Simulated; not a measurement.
**CSO (singlet): one geometry, many settings at distance O2–S3 = 2.362 Å**

Aim: run CSO (singlet) at one geometry under a spread of methods and options, and see what each costs and gives.

Computed with an electronic-structure code, Gaussian basis. Level: the settings change from run to run.

25 further runs of the same task are left out: 10 for a known fault of the program, 1 for a mislabelled method, 13 that didn't finish, 1 set aside as unsound or not needed.

### Step 1. The system

The geometry derives from a PBE0/def2-TZVP stationary point (not a proven minimum). One bond is set to the value named and the two fragments are kept rigid.

3 atoms, charge 0, spin multiplicity 1.

Atoms are counted from 1 here; the program's logs count them from 0.

Bond lengths: C1–O2 1.148 Å.

As a file:

```mol
COS
  3D, bonds by distance, orders not assigned

  3  1  0  0  0  0  0  0  0  0999 V2000
    0.0000    0.0000   -1.5525 C   0  0
    0.0000    0.0000   -0.4048 O   0  0
    0.0000    0.0000    1.9572 S   0  0
  1  2  8  0
M  END
```

### Step 2. CCSD on RHF/cc-pVDZ

The input, in.yaml:

```yaml
crystal:
  periodic: [false, false, false]
  atoms:
    - {symbol: C, position_ang: [0.000000, 0.000000, -1.552467]}
    - {symbol: O, position_ang: [0.000000, 0.000000, -0.404767]}
    - {symbol: S, position_ang: [0.000000, 0.000000, 1.957233]}
basis:
  gaussian: {orbitals: cc-pVDZ}
magnetization: {spin_polarized: false}
correlation: {method: ccsd, electrons: all}
output: {forces: true}
```

Launch:

```sh
$ dft run in.yaml --threads 1 --pin off --events-out ev --progress --plain --max-ram 2393MiB
```

Output, cut to the lines that bear on the results:

```text
Functional definition: HF
  name "HF"
  cite "Fock, Z. Phys. 61, 126 (1930) doi:10.1007/BF01340294"
  parent pbe
[...]
456 factors; integrals over basis functions are off by at most 1.4e-3 eV
[...]
mean field -13882.32691545 eV, -510.1661043637 hartree, gradient 1.7e-6 eV, S^2 0.000000; 5 other end points of the search recorded, 0 dependent functions left out; unrestricted orbitals would lower it
determinant -13882.32691545 eV, -510.1661043637 hartree, with singles and doubles -13894.11453894 eV, -510.5992915370 hartree
determinant -13880.86566108 eV, -510.1124042559 hartree, with singles and doubles -13892.88219398 eV, -510.5540036950 hartree
unrestricted determinant -13883.40233332 eV, -510.2056252415 hartree, S^2 0.9755
reference -13882.32691545 eV, -510.1661043637 hartree; 15, 15 occupied and 31, 31 virtual orbitals, 456 factors
second order -10.91199498 eV of doubles, -0.00000000 eV of singles
cycle   1  -11.78742984 eV  change    1.9e-4 eV  update   4.0e-3
[...]
cycle  13  -11.79401694 eV  change    1.1e-7 eV  update   3.8e-7
WARN: the results are in doubt because among natural orbitals full CI differs from the method by -0.096 eV
[...]
Total energy: -13894.12093239 eV, -510.5995264920 hartree
Atom 0 at     0.000000     0.000000    -1.552467 Å, force     0.000000    -0.000000     0.804652 eV/Å
Atom 1 at     0.000000     0.000000    -0.404767 Å, force    -0.000000    -0.000000    -0.835163 eV/Å
Atom 2 at     0.000000     0.000000     1.957233 Å, force    -0.000000     0.000000     0.030510 eV/Å
Dipole moment:     0.000000     0.000000    -0.198944 e Å
In doubt: among natural orbitals full CI differs from the method by -0.096 eV
```

Wall time 4.9 s (1 thread of Arm Neoverse V1, shared host).

From the report: correlation -11.7940 eV; T1 0.013; largest double amplitude 0.16. Mind the lines of doubt at the end of the log.

### Step 3. MP2 on UHF/cc-pVDZ

in.yaml, as its differences from that of step 2:

```diff
@@ -8,4 +8,3 @@
   gaussian: {orbitals: cc-pVDZ}
-magnetization: {spin_polarized: false}
-correlation: {method: ccsd, electrons: all}
-output: {forces: true}
+magnetization: {spin_polarized: true, initial_magnetization: 0}
+correlation: {method: mp2, electrons: outside_noble_gas}
```

The command is unchanged.

Output, cut to the lines that bear on the results:

```text
Functional definition: HF
  name "HF"
  cite "Fock, Z. Phys. 61, 126 (1930) doi:10.1007/BF01340294"
  parent pbe
[...]
456 factors; integrals over basis functions are off by at most 1.4e-3 eV
[...]
mean field -13883.40233332 eV, -510.2056252416 hartree, gradient 4.2e-6 eV, S^2 0.975544; 17 other end points of the search recorded, 0 dependent functions left out
7 core orbitals not correlated: weight in the atoms' cores, before any rotation towards them, 1.000 or more for the frozen orbitals, at most 0.000 for the correlated occupied ones
reference -13883.40233332 eV, -510.2056252416 hartree; 8, 8 occupied and 31, 31 virtual orbitals, 456 factors
second order -10.16750638 eV of doubles, -0.00000000 eV of singles
Total energy: -13893.56983970 eV, -510.5792742092 hartree
```

It took 3 s on 1 thread of Arm Neoverse V1, shared host.

From the report: ⟨S²⟩ of the determinant 0.976 (pure singlet: 0.00). The determinant is far from a pure spin state, so its energy mixes those of several spin states (harmless only where they are near-degenerate, as at dissociation).

### Step 4. BCCD on UHF/cc-pVDZ

in.yaml, as its differences from that of step 3:

```diff
@@ -9,2 +9,2 @@
 magnetization: {spin_polarized: true, initial_magnetization: 0}
-correlation: {method: mp2, electrons: outside_noble_gas}
+correlation: {method: bccd, electrons: outside_noble_gas, diis_vectors: 4}
```

Launched as before.

Output, cut to the lines that bear on the results:

```text
Functional definition: HF
  name "HF"
  cite "Fock, Z. Phys. 61, 126 (1930) doi:10.1007/BF01340294"
  parent pbe
[...]
456 factors; integrals over basis functions are off by at most 1.4e-3 eV
[...]
mean field -13883.40233332 eV, -510.2056252416 hartree, gradient 4.2e-6 eV, S^2 0.975544; 18 other end points of the search recorded, 0 dependent functions left out
determinant -13883.40233332 eV, -510.2056252416 hartree, with singles and doubles -13894.35716537 eV, -510.6082078937 hartree
determinant -13883.29760060 eV, -510.2017763850 hartree, with singles and doubles -13894.26490732 eV, -510.6048174730 hartree
determinant -13882.60375274 eV, -510.1762779465 hartree, with singles and doubles -13893.59640397 eV, -510.5802504280 hartree
determinant -13883.40233332 eV, -510.2056252416 hartree, with singles and doubles -13894.38281491 eV, -510.6091504971 hartree
determinant -13883.29760060 eV, -510.2017763850 hartree, with singles and doubles -13894.30597527 eV, -510.6063266923 hartree
7 core orbitals not correlated: weight in the atoms' cores, before any rotation towards them, 1.000 or more for the frozen orbitals, at most 0.000 for the correlated occupied ones
reference -13883.40233332 eV, -510.2056252416 hartree; 8, 8 occupied and 31, 31 virtual orbitals, 456 factors
second order -10.16750638 eV of doubles, -0.00000000 eV of singles
cycle   1  -10.93468393 eV  change    4.6e-2 eV  update   2.0e-2
[...]
cycle  13  -10.94505659 eV  change    1.2e-5 eV  update   1.3e-5
WARN: the results are in doubt because among natural orbitals full CI differs from the method by +0.369 eV
Total energy: -13894.34738992 eV, -510.6078486526 hartree
In doubt: among natural orbitals full CI differs from the method by +0.369 eV
```

Wall time 10 s (1 thread of Arm Neoverse V1, shared host).

From the report: ⟨S²⟩ of the determinant 0.976 (pure singlet: 0.00); correlation -10.9451 eV; largest double amplitude 0.21. The determinant is far from a pure spin state, so its energy mixes those of several spin states (harmless only where they are near-degenerate, as at dissociation). The program marks this result as in doubt; its last lines say why.

### Step 5. BCCD on RHF/6-31G*

The input, in.yaml:

```yaml
crystal:
  periodic: [false, false, false]
  atoms:
    - {symbol: C, position_ang: [0.000000, 0.000000, -1.552467]}
    - {symbol: O, position_ang: [0.000000, 0.000000, -0.404767]}
    - {symbol: S, position_ang: [0.000000, 0.000000, 1.957233]}
basis:
  gaussian: {orbitals: "6-31G*"}
magnetization: {spin_polarized: false}
correlation: {method: bccd, electrons: outside_noble_gas}
output: {forces: true}
```

Same command.

Output, cut to the lines that bear on the results:

```text
Functional definition: HF
  name "HF"
  cite "Fock, Z. Phys. 61, 126 (1930) doi:10.1007/BF01340294"
  parent pbe
[...]
438 factors; integrals over basis functions are off by at most 5.5e-4 eV
[...]
mean field -13881.45780053 eV, -510.1341649794 hartree, gradient 2.5e-6 eV, S^2 0.000000; 5 other end points of the search recorded, 0 dependent functions left out; unrestricted orbitals would lower it
determinant -13881.45780053 eV, -510.1341649794 hartree, with singles and doubles -13892.63851384 eV, -510.5450486152 hartree
determinant -13879.98272350 eV, -510.0799568983 hartree, with singles and doubles -13891.41397829 eV, -510.5000477635 hartree
unrestricted determinant -13882.48799627 eV, -510.1720239745 hartree, S^2 0.9684
7 core orbitals not correlated: weight in the atoms' cores, before any rotation towards them, 1.000 or more for the frozen orbitals, at most 0.000 for the correlated occupied ones
reference -13881.45780053 eV, -510.1341649794 hartree; 8, 8 occupied and 34, 34 virtual orbitals, 438 factors
second order -10.33250991 eV of doubles, -0.00000000 eV of singles
cycle   1  -11.13173670 eV  change    4.9e-2 eV  update   2.2e-2
[...]
cycle  14  -11.14210000 eV  change   -1.2e-7 eV  update   4.2e-7
WARN: the results are in doubt because among natural orbitals full CI differs from the method by -0.111 eV
[...]
Total energy: -13892.59990053 eV, -510.5436296021 hartree
Atom 0 at     0.000000     0.000000    -1.552467 Å, force     0.000000    -0.000000     0.558250 eV/Å
Atom 1 at     0.000000     0.000000    -0.404767 Å, force    -0.000000    -0.000000    -0.547251 eV/Å
Atom 2 at     0.000000     0.000000     1.957233 Å, force    -0.000000    -0.000000    -0.010999 eV/Å
Dipole moment:    -0.000000     0.000000    -0.236682 e Å
In doubt: among natural orbitals full CI differs from the method by -0.111 eV
```

Wall time 3.2 s (1 thread of Arm Neoverse V1, shared host).

From the report: correlation -11.1421 eV; largest double amplitude 0.16. The program marks this result as in doubt; its last lines say why.

### Step 6. CCSD on RHF/cc-pVDZ

in.yaml, as its differences from that of step 5:

```diff
@@ -7,5 +7,4 @@
 basis:
-  gaussian: {orbitals: "6-31G*"}
+  gaussian: {orbitals: cc-pVDZ, fitting: {mean_field: def2-universal-jkfit}}
 magnetization: {spin_polarized: false}
-correlation: {method: bccd, electrons: outside_noble_gas}
-output: {forces: true}
+correlation: {method: ccsd, electrons: outside_noble_gas}
```

Same command.

Output, cut to the lines that bear on the results:

```text
Functional definition: HF
  name "HF"
  cite "Fock, Z. Phys. 61, 126 (1930) doi:10.1007/BF01340294"
  parent pbe
[...]
280 factors; integrals over basis functions are off by at most 8.8e-2 eV
[...]
mean field -13882.32314720 eV, -510.1659658829 hartree, gradient 1.3e-6 eV, S^2 0.000000; 5 other end points of the search recorded, 0 dependent functions left out; unrestricted orbitals would lower it
determinant -13882.32314720 eV, -510.1659658829 hartree, with singles and doubles -13893.86449776 eV, -510.5901026932 hartree
determinant -13880.86203526 eV, -510.1122710096 hartree, with singles and doubles -13892.63766408 eV, -510.5450173870 hartree
unrestricted determinant -13883.39857571 eV, -510.2054871516 hartree, S^2 0.9755
7 core orbitals not correlated: weight in the atoms' cores, before any rotation towards them, 1.000 or more for the frozen orbitals, at most 0.000 for the correlated occupied ones
reference -13882.32314720 eV, -510.1659658829 hartree; 8, 8 occupied and 31, 31 virtual orbitals, 280 factors
second order -10.63012599 eV of doubles, -0.00000000 eV of singles
cycle   1  -11.54104592 eV  change    3.0e-4 eV  update   4.0e-3
[...]
cycle   9  -11.54796326 eV  change    1.3e-5 eV  update   8.8e-6
WARN: the results are in doubt because among natural orbitals full CI differs from the method by -0.097 eV
Total energy: -13893.87111046 eV, -510.5903457052 hartree
In doubt: among natural orbitals full CI differs from the method by -0.097 eV
```

It took 1.1 s on 1 thread of Arm Neoverse V1, shared host.

From the report: correlation -11.5480 eV; T1 0.018; largest double amplitude 0.16. Mind the lines of doubt at the end of the log.

### Step 7. MP2 on RHF/cc-pVDZ

in.yaml, as its differences from that of step 6:

```diff
@@ -9,2 +9,4 @@
 magnetization: {spin_polarized: false}
-correlation: {method: ccsd, electrons: outside_noble_gas}
+hamiltonian: {pseudopotentials: {relativity: none}}
+correlation: {method: mp2, electrons: outside_noble_gas}
+output: {forces: true}
```

Launched as before.

Output, cut to the lines that bear on the results:

```text
Functional definition: HF
  name "HF"
  cite "Fock, Z. Phys. 61, 126 (1930) doi:10.1007/BF01340294"
  parent pbe
[...]
280 factors; integrals over basis functions are off by at most 8.8e-2 eV
[...]
mean field -13882.32314720 eV, -510.1659658829 hartree, gradient 1.3e-6 eV, S^2 0.000000; 5 other end points of the search recorded, 0 dependent functions left out; unrestricted orbitals would lower it
[...]
unrestricted determinant -13883.39857571 eV, -510.2054871516 hartree, S^2 0.9755
7 core orbitals not correlated: weight in the atoms' cores, before any rotation towards them, 1.000 or more for the frozen orbitals, at most 0.000 for the correlated occupied ones
reference -13882.32314720 eV, -510.1659658829 hartree; 8, 8 occupied and 31, 31 virtual orbitals, 280 factors
second order -10.63012599 eV of doubles, -0.00000000 eV of singles
[...]
Total energy: -13892.95327319 eV, -510.5566158078 hartree
Atom 0 at     0.000000     0.000000    -1.552467 Å, force    -0.000000     0.000000    -0.252419 eV/Å
Atom 1 at     0.000000     0.000000    -0.404767 Å, force     0.000000    -0.000000     0.534913 eV/Å
Atom 2 at     0.000000     0.000000     1.957233 Å, force     0.000000     0.000000    -0.282494 eV/Å
Dipole moment:    -0.000000     0.000000    -0.158896 e Å
```

Wall time 0.63 s (1 thread of Arm Neoverse V1, shared host).

### Step 8. CCSD(T) on RHF/6-31G*

The input, in.yaml:

```yaml
crystal:
  periodic: [false, false, false]
  atoms:
    - {symbol: C, position_ang: [0.000000, 0.000000, -1.552467]}
    - {symbol: O, position_ang: [0.000000, 0.000000, -0.404767]}
    - {symbol: S, position_ang: [0.000000, 0.000000, 1.957233]}
basis:
  gaussian: {orbitals: "6-31G*"}
magnetization: {spin_polarized: false}
correlation: {method: ccsd_t, electrons: valence}
scf: {lower_state_search: full}
output: {forces: true}
```

Same command.

Output, cut to the lines that bear on the results:

```text
Functional definition: HF
  name "HF"
  cite "Fock, Z. Phys. 61, 126 (1930) doi:10.1007/BF01340294"
  parent pbe
[...]
438 factors; integrals over basis functions are off by at most 5.5e-4 eV
[...]
mean field -13881.45780053 eV, -510.1341649794 hartree, gradient 2.5e-6 eV, S^2 0.000000; 5 other end points of the search recorded, 0 dependent functions left out; unrestricted orbitals would lower it
determinant -13881.45780053 eV, -510.1341649794 hartree, with singles and doubles -13892.63851384 eV, -510.5450486152 hartree
determinant -13879.98272350 eV, -510.0799568983 hartree, with singles and doubles -13891.41397829 eV, -510.5000477635 hartree
unrestricted determinant -13882.48799627 eV, -510.1720239745 hartree, S^2 0.9684
7 core orbitals not correlated: weight in the atoms' cores, before any rotation towards them, 1.000 or more for the frozen orbitals, at most 0.000 for the correlated occupied ones
reference -13881.45780053 eV, -510.1341649794 hartree; 8, 8 occupied and 34, 34 virtual orbitals, 438 factors
second order -10.33250991 eV of doubles, -0.00000000 eV of singles
cycle   1  -11.18069368 eV  change    2.0e-5 eV  update   4.0e-3
[...]
cycle  13  -11.18823632 eV  change    4.1e-7 eV  update   4.3e-7
perturbative correction -0.41117769 eV, -0.0151105014 hartree
[...]
Total energy: -13893.05721454 eV, -510.5604355818 hartree
Atom 0 at     0.000000     0.000000    -1.552467 Å, force    -0.000000    -0.000000    -0.373204 eV/Å
Atom 1 at     0.000000     0.000000    -0.404767 Å, force     0.000000    -0.000000     0.367211 eV/Å
Atom 2 at     0.000000     0.000000     1.957233 Å, force     0.000000    -0.000000     0.005993 eV/Å
Dipole moment:     0.000000    -0.000000    -0.227788 e Å
```

It took 3.1 s on 1 thread of Arm Neoverse V1, shared host.

From the report: correlation -11.5994 eV; T1 0.019; largest double amplitude 0.16.

### Step 9. BCCD(T) on RHF/6-31G*

in.yaml, as its differences from that of step 8:

```diff
@@ -9,4 +9,2 @@
 magnetization: {spin_polarized: false}
-correlation: {method: ccsd_t, electrons: valence}
-scf: {lower_state_search: full}
-output: {forces: true}
+correlation: {method: bccd_t, electrons: outside_noble_gas, diis_vectors: 4}
```

Launched as before.

Output, cut to the lines that bear on the results:

```text
Functional definition: HF
  name "HF"
  cite "Fock, Z. Phys. 61, 126 (1930) doi:10.1007/BF01340294"
  parent pbe
[...]
438 factors; integrals over basis functions are off by at most 5.5e-4 eV
[...]
mean field -13881.45780053 eV, -510.1341649794 hartree, gradient 2.5e-6 eV, S^2 0.000000; 5 other end points of the search recorded, 0 dependent functions left out; unrestricted orbitals would lower it
determinant -13881.45780053 eV, -510.1341649794 hartree, with singles and doubles -13892.63851384 eV, -510.5450486152 hartree
determinant -13879.98272350 eV, -510.0799568983 hartree, with singles and doubles -13891.41397829 eV, -510.5000477635 hartree
unrestricted determinant -13882.48799627 eV, -510.1720239745 hartree, S^2 0.9684
7 core orbitals not correlated: weight in the atoms' cores, before any rotation towards them, 1.000 or more for the frozen orbitals, at most 0.000 for the correlated occupied ones
reference -13881.45780053 eV, -510.1341649794 hartree; 8, 8 occupied and 34, 34 virtual orbitals, 438 factors
second order -10.33250991 eV of doubles, -0.00000000 eV of singles
cycle   1  -11.13173672 eV  change    4.9e-2 eV  update   2.2e-2
[...]
cycle  10  -11.14209496 eV  change    7.1e-6 eV  update   1.2e-5
perturbative correction -0.46189675 eV, -0.0169743924 hartree
Total energy: -13893.06179223 eV, -510.5606038090 hartree
```

It took 1.8 s on 1 thread of Arm Neoverse V1, shared host.

From the report: correlation -11.6040 eV; largest double amplitude 0.16.

### Step 10. CISD/6-31G*

in.yaml, as its differences from that of step 9:

```diff
@@ -8,3 +8,4 @@
   gaussian: {orbitals: "6-31G*"}
-magnetization: {spin_polarized: false}
-correlation: {method: bccd_t, electrons: outside_noble_gas, diis_vectors: 4}
+correlation: {active_space: {ras: {orbitals: [8, 0, 34], electrons: 16, max_holes: 2, max_particles: 2}, fixed_orbitals: true}}
+accuracy: high
+output: {forces: true}
```

Launched as before.

Output, cut to the lines that bear on the results:

```text
Functional definition: HF
  name "HF"
  cite "Fock, Z. Phys. 61, 126 (1930) doi:10.1007/BF01340294"
  parent pbe
[...]
848 factors; integrals over basis functions are off by at most 3.8e-9 eV
[...]
mean field -13881.45798968 eV, -510.1341719306 hartree, gradient 4.2e-8 eV, S^2 0.000000; 5 other end points of the search recorded, 0 dependent functions left out
reference -13881.45798968 eV, -510.1341719306 hartree; 15, 15 occupied and 34, 34 virtual orbitals, 848 factors
state -13891.36653476 eV, -510.4983042460 hartree
[...]
Total energy: -13891.36653476 eV, -510.4983042460 hartree
Atom 0 at     0.000000     0.000000    -1.552467 Å, force     0.000000     0.000000     1.395883 eV/Å
Atom 1 at     0.000000     0.000000    -0.404767 Å, force    -0.000000    -0.000000    -1.208550 eV/Å
Atom 2 at     0.000000     0.000000     1.957233 Å, force     0.000000     0.000000    -0.187334 eV/Å
Dipole moment:    -0.000000    -0.000000    -0.252874 e Å
```

Wall time 4.1 s (1 thread of Arm Neoverse V1, shared host).

From the report: 28,433 determinants.

### Step 11. The runs in one table

 † marks a result that the program doubts.

| level | correlated | functions | energy (eV) | time |
| --- | --- | --- | --- | --- |
| CCSD on RHF/cc-pVDZ † | all | 46 | -13894.1209 | 4.9 s |
| MP2 on UHF/cc-pVDZ | outside noble gas | 46 | -13893.5698 | 3 s |
| BCCD on UHF/cc-pVDZ † | outside noble gas | 46 | -13894.3474 | 10 s |
| BCCD on RHF/6-31G* † | outside noble gas | 49 | -13892.5999 | 3.2 s |
| CCSD on RHF/cc-pVDZ † | outside noble gas | 46 | -13893.8711 | 1.1 s |
| MP2 on RHF/cc-pVDZ | outside noble gas | 46 | -13892.9533 | 0.63 s |
| CCSD(T) on RHF/6-31G* | valence | 49 | -13893.0572 | 3.1 s |
| BCCD(T) on RHF/6-31G* | outside noble gas | 49 | -13893.0618 | 1.8 s |
| CISD/6-31G* | outside noble gas | 49 | -13891.3665 | 4.1 s |

### Step 12. Summary of results

| quantity | value |
| --- | --- |
| runs | 9 |
| quickest | MP2 on RHF/cc-pVDZ, 0.63 s |
| slowest | BCCD on UHF/cc-pVDZ †, 10 s |

In words: Total energies in different bases, with other cores or another treatment of relativity can't be set against each other. BCCD on UHF/cc-pVDZ † took 16 times as long as MP2 on RHF/cc-pVDZ; the jobs differ in more than the method.
